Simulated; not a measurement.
**AlBH (doublet): PBE, r2SCAN, PBE0, B3LYP, BHLYP, wB97X-V over vertical spin and charge gaps and displaced geometries, cc-pVTZ**

How well do these functionals follow the top wave-function level for AlBH (doublet) over vertical spin and charge gaps and displaced geometries?

The runs use an electronic-structure code, Gaussian basis; cc-pVTZ, all electrons in the functionals.

To be run: PBE, r2SCAN, PBE0, B3LYP, BHLYP, wB97X-V, at charge 0, doublet; charge 0, quartet; charge 1, singlet; charge 1, triplet; displaced geometry v1; displaced geometry v2 (not every functional at every point).

21 further runs of the same task are left out: 4 for a known fault of the program, 6 that didn't finish, 11 set aside as unsound or not needed. Runs told in other sessions of the task aren't counted.

### Step 1. The system

The geometry is a PBE0/def2-TZVP stationary point (not a proven minimum).

3 atoms, charge 0, spin multiplicity 2.

Atoms are counted from 1 here; the program's logs count them from 0.

Bond lengths: B1–Al2 2.077 Å, Al2–H3 1.601 Å. Angles: B1–Al2–H3 125.0°.

No dispersion term is added; wB97X-V holds VV10 nonlocal correlation. B3LYP takes the VWN-RPA correlation.

The geometry shown and the zero of energy belong to the point charge 0, doublet. The yardstick, RCCSDT(Q), and other wave-function levels (R restricted, U unrestricted, valence and pair active spaces) come from earlier runs.

### Step 2. PBE, charge 0, doublet

in.yaml

```yaml
crystal:
  periodic: [false, false, false]
  atoms:
    - {symbol: B, position_ang: [0.000000, -0.138799, 1.515922]}
    - {symbol: Al, position_ang: [0.000000, 0.096806, -0.547327]}
    - {symbol: H, position_ang: [0.000000, -1.102664, -1.608146]}
basis:
  gaussian: {orbitals: cc-pVTZ}
magnetization: {spin_polarized: true, initial_magnetization: 1}
hamiltonian: {xc: {name: PBE}}
output: {orbitals: {seedname: orbitals}}
```

Run with:

```console
> dft run in.yaml --threads 1 --pin off --events-out ev --progress --plain --max-ram 2393MiB
```

The log of the run (excerpt; [...] marks lines left out):

```text
Functional definition: PBE
  name "PBE"
  cite "Perdew, Burke & Ernzerhof, Phys. Rev. Lett. 77, 3865 (1996) doi:10.1103/PhysRevLett.77.3865"
  parent pbe
[...]
545 factors; their error is unknown
[...]
mean field -7279.33012996 eV, -267.5104481687 hartree, gradient 7.8e-6 eV, S^2 1.289661; 15 other end points of the search recorded, 0 dependent functions left out
reference -7279.33016379 eV, -267.5104494120 hartree; 10, 9 occupied and 68, 69 virtual orbitals, 545 factors
Total energy: -7279.33016379 eV, -267.5104494120 hartree
```

It took 14 s on 1 thread of Arm Neoverse V1, shared host.

From the report: ⟨S²⟩ of the determinant 1.290 (pure doublet: 0.75). The determinant of PBE (⟨S²⟩ 1.29) is far from a pure spin state, so its energy mixes those of several spin states; that is harmless only where they are near-degenerate.

### Step 3. PBE, charge 0, quartet

in.yaml, as its differences from that of step 2:

```diff
@@ -8,3 +8,3 @@
   gaussian: {orbitals: cc-pVTZ}
-magnetization: {spin_polarized: true, initial_magnetization: 1}
+magnetization: {spin_polarized: true, initial_magnetization: 3}
 hamiltonian: {xc: {name: PBE}}
```

The command is unchanged.

The log of the run (excerpt; [...] marks lines left out):

```text
Functional definition: PBE
  name "PBE"
  cite "Perdew, Burke & Ernzerhof, Phys. Rev. Lett. 77, 3865 (1996) doi:10.1103/PhysRevLett.77.3865"
  parent pbe
[...]
545 factors; their error is unknown
[...]
mean field -7279.20081693 eV, -267.5056960025 hartree, gradient 3.3e-5 eV, S^2 3.755281; 0 other end points of the search recorded, 0 dependent functions left out
reference -7279.20085293 eV, -267.5056973255 hartree; 11, 8 occupied and 67, 70 virtual orbitals, 545 factors
Total energy: -7279.20085293 eV, -267.5056973255 hartree
```

Wall time 1.4 s (1 thread of Arm Neoverse V1, shared host).

From the report: ⟨S²⟩ of the determinant 3.755 (pure quartet: 3.75).

From charge 0, doublet: +0.129 eV.

### Step 4. PBE, charge 1, singlet

in.yaml, as its differences from that of step 3:

```diff
@@ -8,3 +8,4 @@
   gaussian: {orbitals: cc-pVTZ}
-magnetization: {spin_polarized: true, initial_magnetization: 3}
+total_charge: 1
+magnetization: {spin_polarized: true, initial_magnetization: 0}
 hamiltonian: {xc: {name: PBE}}
```

The command is unchanged.

The log of the run (excerpt; [...] marks lines left out):

```text
Functional definition: PBE
  name "PBE"
  cite "Perdew, Burke & Ernzerhof, Phys. Rev. Lett. 77, 3865 (1996) doi:10.1103/PhysRevLett.77.3865"
  parent pbe
[...]
545 factors; their error is unknown
[...]
mean field -7271.47724483 eV, -267.2218599632 hartree, gradient 4.9e-6 eV, S^2 0.640762; 12 other end points of the search recorded, 0 dependent functions left out
reference -7271.47728373 eV, -267.2218613926 hartree; 9, 9 occupied and 69, 69 virtual orbitals, 545 factors
Total energy: -7271.47728373 eV, -267.2218613926 hartree
```

Run time: 13 s. Hardware: 1 thread of Arm Neoverse V1, shared host.

From the report: ⟨S²⟩ of the determinant 0.641 (pure singlet: 0.00). The determinant of PBE (⟨S²⟩ 0.64) is far from a pure spin state, so its energy mixes those of several spin states; that is harmless only where they are near-degenerate.

From charge 0, doublet: +7.853 eV.

### Step 5. PBE, charge 1, triplet

in.yaml, as its differences from that of step 4:

```diff
@@ -9,3 +9,3 @@
 total_charge: 1
-magnetization: {spin_polarized: true, initial_magnetization: 0}
+magnetization: {spin_polarized: true, initial_magnetization: 2}
 hamiltonian: {xc: {name: PBE}}
```

Same command.

The log of the run (excerpt; [...] marks lines left out):

```text
Functional definition: PBE
  name "PBE"
  cite "Perdew, Burke & Ernzerhof, Phys. Rev. Lett. 77, 3865 (1996) doi:10.1103/PhysRevLett.77.3865"
  parent pbe
[...]
545 factors; their error is unknown
[...]
mean field -7271.31736490 eV, -267.2159844840 hartree, gradient 1.3e-6 eV, S^2 2.010029; 4 other end points of the search recorded, 0 dependent functions left out
reference -7271.31740663 eV, -267.2159860177 hartree; 10, 8 occupied and 68, 70 virtual orbitals, 545 factors
Total energy: -7271.31740663 eV, -267.2159860177 hartree
```

Run time: 6 s. Hardware: 1 thread of Arm Neoverse V1, shared host.

From the report: ⟨S²⟩ of the determinant 2.010 (pure triplet: 2.00).

From charge 0, doublet: +8.013 eV.

### Step 6. PBE, displaced geometry v1

in.yaml

```yaml
crystal:
  periodic: [false, false, false]
  atoms:
    - {symbol: B, position_ang: [-0.000645, -0.128695, 1.525075]}
    - {symbol: Al, position_ang: [-0.001478, 0.090767, -0.549327]}
    - {symbol: H, position_ang: [0.046486, -1.049393, -1.652760]}
basis:
  gaussian: {orbitals: cc-pVTZ}
magnetization: {spin_polarized: true, initial_magnetization: 1}
hamiltonian: {xc: {name: PBE}}
output: {orbitals: {seedname: orbitals}}
```

The command is unchanged.

The log of the run (excerpt; [...] marks lines left out):

```text
Functional definition: PBE
  name "PBE"
  cite "Perdew, Burke & Ernzerhof, Phys. Rev. Lett. 77, 3865 (1996) doi:10.1103/PhysRevLett.77.3865"
  parent pbe
[...]
545 factors; their error is unknown
[...]
mean field -7279.32887553 eV, -267.5104020695 hartree, gradient 8.6e-6 eV, S^2 1.300081; 14 other end points of the search recorded, 0 dependent functions left out
reference -7279.32890920 eV, -267.5104033067 hartree; 10, 9 occupied and 68, 69 virtual orbitals, 545 factors
Total energy: -7279.32890920 eV, -267.5104033067 hartree
```

Wall time 15 s (1 thread of Arm Neoverse V1, shared host).

From the report: ⟨S²⟩ of the determinant 1.300 (pure doublet: 0.75). The determinant of PBE (⟨S²⟩ 1.30) is far from a pure spin state, so its energy mixes those of several spin states; that is harmless only where they are near-degenerate.

From charge 0, doublet: +0.001 eV.

### Step 7. PBE, displaced geometry v2

in.yaml

```yaml
crystal:
  periodic: [false, false, false]
  atoms:
    - {symbol: B, position_ang: [0.116945, -0.143997, 1.507771]}
    - {symbol: Al, position_ang: [-0.047929, 0.099981, -0.543884]}
    - {symbol: H, position_ang: [0.028691, -1.131912, -1.612883]}
basis:
  gaussian: {orbitals: cc-pVTZ}
magnetization: {spin_polarized: true, initial_magnetization: 1}
hamiltonian: {xc: {name: PBE}}
output: {orbitals: {seedname: orbitals}}
```

The command is unchanged.

The log of the run (excerpt; [...] marks lines left out):

```text
Functional definition: PBE
  name "PBE"
  cite "Perdew, Burke & Ernzerhof, Phys. Rev. Lett. 77, 3865 (1996) doi:10.1103/PhysRevLett.77.3865"
  parent pbe
[...]
545 factors; their error is unknown
[...]
mean field -7279.32921225 eV, -267.5104144437 hartree, gradient 9.4e-6 eV, S^2 1.279229; 15 other end points of the search recorded, 0 dependent functions left out
reference -7279.32924621 eV, -267.5104156916 hartree; 10, 9 occupied and 68, 69 virtual orbitals, 545 factors
Total energy: -7279.32924621 eV, -267.5104156916 hartree
```

It took 15 s on 1 thread of Arm Neoverse V1, shared host.

From the report: ⟨S²⟩ of the determinant 1.279 (pure doublet: 0.75). The determinant of PBE (⟨S²⟩ 1.28) is far from a pure spin state, so its energy mixes those of several spin states; that is harmless only where they are near-degenerate.

From charge 0, doublet: +0.001 eV.

### Step 8. r2SCAN, charge 0, doublet

in.yaml

```yaml
crystal:
  periodic: [false, false, false]
  atoms:
    - {symbol: B, position_ang: [0.000000, -0.138799, 1.515922]}
    - {symbol: Al, position_ang: [0.000000, 0.096806, -0.547327]}
    - {symbol: H, position_ang: [0.000000, -1.102664, -1.608146]}
basis:
  gaussian: {orbitals: cc-pVTZ}
magnetization: {spin_polarized: true, initial_magnetization: 1}
hamiltonian: {xc: {name: r2SCAN}}
```

Launched as before.

The log of the run (excerpt; [...] marks lines left out):

```text
Functional definition: r2SCAN
  name "r2SCAN"
  cite "Furness, Kaplan, Ning, Perdew & Sun, J. Phys. Chem. Lett. 11, 8208 (2020) doi:10.1021/acs.jpclett.0c02405"
  cite "Furness, Kaplan, Ning, Perdew & Sun, J. Phys. Chem. Lett. 11, 9248 (2020) doi:10.1021/acs.jpclett.0c03077"
  parent r2scan
[...]
545 factors; their error is unknown
[...]
mean field -7283.11227713 eV, -267.6494395137 hartree, gradient 8.3e-6 eV, S^2 1.503279; 11 other end points of the search recorded, 0 dependent functions left out
reference -7283.11229171 eV, -267.6494400496 hartree; 10, 9 occupied and 68, 69 virtual orbitals, 545 factors
Total energy: -7283.11229171 eV, -267.6494400496 hartree
```

It took 28 s on 1 thread of Arm Neoverse V1, shared host.

From the report: ⟨S²⟩ of the determinant 1.503 (pure doublet: 0.75). The determinant of r2SCAN (⟨S²⟩ 1.50) is far from a pure spin state, so its energy mixes those of several spin states; that is harmless only where they are near-degenerate.

### Step 9. r2SCAN, charge 0, quartet

in.yaml, as its differences from that of step 8:

```diff
@@ -8,3 +8,4 @@
   gaussian: {orbitals: cc-pVTZ}
-magnetization: {spin_polarized: true, initial_magnetization: 1}
+magnetization: {spin_polarized: true, initial_magnetization: 3}
 hamiltonian: {xc: {name: r2SCAN}}
+output: {forces: true}
```

The command is unchanged.

The log of the run:

```text
Functional definition: r2SCAN
  name "r2SCAN"
  cite "Furness, Kaplan, Ning, Perdew & Sun, J. Phys. Chem. Lett. 11, 8208 (2020) doi:10.1021/acs.jpclett.0c02405"
  cite "Furness, Kaplan, Ning, Perdew & Sun, J. Phys. Chem. Lett. 11, 9248 (2020) doi:10.1021/acs.jpclett.0c03077"
  parent r2scan
  parameter k0 = 0.174
  parameter k1 = 0.065
  parameter a1 = 4.9479
  exchange = r2scan_x(k0 = k0, k1 = k1, a1 = a1)
  correlation = r2scan_c
545 factors; their error is unknown
mean field evaluation 1: about -7280.5485 eV, gradient 1.5e1 eV
mean field evaluation 2: about -7272.3766 eV, gradient 2.9e1 eV
mean field evaluation 4: about -7282.9282 eV, gradient 3.3e0 eV
mean field evaluation 8: about -7283.0574 eV, gradient 1.2e-1 eV
mean field evaluation 16: about -7283.0484 eV, gradient 1.7e-4 eV
mean field -7283.04839247 eV, -267.6470917959 hartree, gradient 1.5e-5 eV, S^2 3.765161; 2 other end points of the search recorded, 0 dependent functions left out
the calculation of the forces begins
reference -7283.04840713 eV, -267.6470923343 hartree; 11, 8 occupied and 67, 70 virtual orbitals, 545 factors
Total energy: -7283.04840713 eV, -267.6470923343 hartree
Atom 0 at     0.000000    -0.138799     1.515922 Å, force    -0.000000     0.350428    -0.866489 eV/Å
Atom 1 at     0.000000     0.096806    -0.547327 Å, force     0.000000    -0.693879     0.995323 eV/Å
Atom 2 at     0.000000    -1.102664    -1.608146 Å, force    -0.000000     0.343451    -0.128834 eV/Å
Dipole moment:     0.000000     0.096350    -0.260618 e Å
```

Wall time 4.5 s (1 thread of Arm Neoverse V1, shared host).

From the report: ⟨S²⟩ of the determinant 3.765 (pure quartet: 3.75).

From charge 0, doublet: +0.064 eV.

### Step 10. r2SCAN, charge 1, singlet

in.yaml, as its differences from that of step 9:

```diff
@@ -8,4 +8,4 @@
   gaussian: {orbitals: cc-pVTZ}
-magnetization: {spin_polarized: true, initial_magnetization: 3}
+total_charge: 1
+magnetization: {spin_polarized: true, initial_magnetization: 0}
 hamiltonian: {xc: {name: r2SCAN}}
-output: {forces: true}
```

Same command.

The log of the run (excerpt; [...] marks lines left out):

```text
Functional definition: r2SCAN
  name "r2SCAN"
  cite "Furness, Kaplan, Ning, Perdew & Sun, J. Phys. Chem. Lett. 11, 8208 (2020) doi:10.1021/acs.jpclett.0c02405"
  cite "Furness, Kaplan, Ning, Perdew & Sun, J. Phys. Chem. Lett. 11, 9248 (2020) doi:10.1021/acs.jpclett.0c03077"
  parent r2scan
[...]
545 factors; their error is unknown
[...]
mean field -7275.14312818 eV, -267.3565786915 hartree, gradient 1.8e-6 eV, S^2 0.798707; 11 other end points of the search recorded, 0 dependent functions left out
reference -7275.14314403 eV, -267.3565792739 hartree; 9, 9 occupied and 69, 69 virtual orbitals, 545 factors
Total energy: -7275.14314403 eV, -267.3565792739 hartree
```

Run time: 27 s. Hardware: 1 thread of Arm Neoverse V1, shared host.

From the report: ⟨S²⟩ of the determinant 0.799 (pure singlet: 0.00). The determinant of r2SCAN (⟨S²⟩ 0.80) is far from a pure spin state, so its energy mixes those of several spin states; that is harmless only where they are near-degenerate.

From charge 0, doublet: +7.969 eV.

### Step 11. r2SCAN, charge 1, triplet

in.yaml, as its differences from that of step 10:

```diff
@@ -9,3 +9,3 @@
 total_charge: 1
-magnetization: {spin_polarized: true, initial_magnetization: 0}
+magnetization: {spin_polarized: true, initial_magnetization: 2}
 hamiltonian: {xc: {name: r2SCAN}}
```

Launched as before.

The log of the run (excerpt; [...] marks lines left out):

```text
Functional definition: r2SCAN
  name "r2SCAN"
  cite "Furness, Kaplan, Ning, Perdew & Sun, J. Phys. Chem. Lett. 11, 8208 (2020) doi:10.1021/acs.jpclett.0c02405"
  cite "Furness, Kaplan, Ning, Perdew & Sun, J. Phys. Chem. Lett. 11, 9248 (2020) doi:10.1021/acs.jpclett.0c03077"
  parent r2scan
[...]
545 factors; their error is unknown
[...]
mean field -7275.09602847 eV, -267.3548478091 hartree, gradient 1.8e-6 eV, S^2 2.021354; 7 other end points of the search recorded, 0 dependent functions left out
reference -7275.09604491 eV, -267.3548484133 hartree; 10, 8 occupied and 68, 70 virtual orbitals, 545 factors
Total energy: -7275.09604491 eV, -267.3548484133 hartree
```

Run time: 50 s. Hardware: 1 thread of Arm Neoverse V1, shared host.

From the report: ⟨S²⟩ of the determinant 2.021 (pure triplet: 2.00).

From charge 0, doublet: +8.016 eV.

### Step 12. r2SCAN, displaced geometry v1

in.yaml

```yaml
crystal:
  periodic: [false, false, false]
  atoms:
    - {symbol: B, position_ang: [-0.000645, -0.128695, 1.525075]}
    - {symbol: Al, position_ang: [-0.001478, 0.090767, -0.549327]}
    - {symbol: H, position_ang: [0.046486, -1.049393, -1.652760]}
basis:
  gaussian: {orbitals: cc-pVTZ}
magnetization: {spin_polarized: true, initial_magnetization: 1}
hamiltonian: {xc: {name: r2SCAN}}
```

Launched as before.

The log of the run (excerpt; [...] marks lines left out):

```text
Functional definition: r2SCAN
  name "r2SCAN"
  cite "Furness, Kaplan, Ning, Perdew & Sun, J. Phys. Chem. Lett. 11, 8208 (2020) doi:10.1021/acs.jpclett.0c02405"
  cite "Furness, Kaplan, Ning, Perdew & Sun, J. Phys. Chem. Lett. 11, 9248 (2020) doi:10.1021/acs.jpclett.0c03077"
  parent r2scan
[...]
545 factors; their error is unknown
[...]
mean field -7283.11206285 eV, -267.6494316392 hartree, gradient 3.9e-6 eV, S^2 1.509446; 11 other end points of the search recorded, 0 dependent functions left out
reference -7283.11207745 eV, -267.6494321757 hartree; 10, 9 occupied and 68, 69 virtual orbitals, 545 factors
Total energy: -7283.11207745 eV, -267.6494321757 hartree
```

It took 28 s on 1 thread of Arm Neoverse V1, shared host.

From the report: ⟨S²⟩ of the determinant 1.509 (pure doublet: 0.75). The determinant of r2SCAN (⟨S²⟩ 1.51) is far from a pure spin state, so its energy mixes those of several spin states; that is harmless only where they are near-degenerate.

From charge 0, doublet: 0.000 eV.

(Part 1 of 3 ends here.)
